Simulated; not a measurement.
According to PBE in a plane-wave PAW code, BiIO in the tetragonal phase (P4/nmm; Bi on 2c, O on 2a, I on 2c) relaxes to a = 4.032 Å, c = 10.360 Å. O has 4 nearest neighbours from 2.37 Å (tetrahedral). Against the elements it lies at -0.95 eV/atom, with no fitted shifts.

The Kohn–Sham gap is 1.50 eV (indirect). The valence maximum lies on the Z–R line, 93 % of the way from Z and the conduction minimum at Γ. The electron mass is 0.18, 0.18, 15 mₑ (principal values). The hole mass is 0.28, 1.6, 24 mₑ (principal values).

Measured, for comparison: gap (eV) 1.85 [optical gap; temperature not stated; sources disagree; as given in Zhao Ran, Xinjiang Wang, Yuwei Li et al., npj Computational Materials (2018), arXiv:1808.07618] against 1.50 (no spin–orbit coupling). The calculation is for a static lattice.

The workflow started from an entry of the Crystallography Open Database (COD, 295 K). Its standing as an ambient phase is unchecked. Symmetry was held in the PBE relaxation; its stability against distortions is not shown here. The volume lies over 15 % above that of the usual cell of this phase: another minimum, or an error of the functional. A crystal of weakly bound layers computed without a dispersion correction: the cell and the soft elastic constants depend strongly on that. The references are the lowest solids computed at this level, not always the standard phases (solids in place of the gases). Spin–orbit coupling is left out wherever it is not named.

Potentials: the later of the program's two PAW sets.
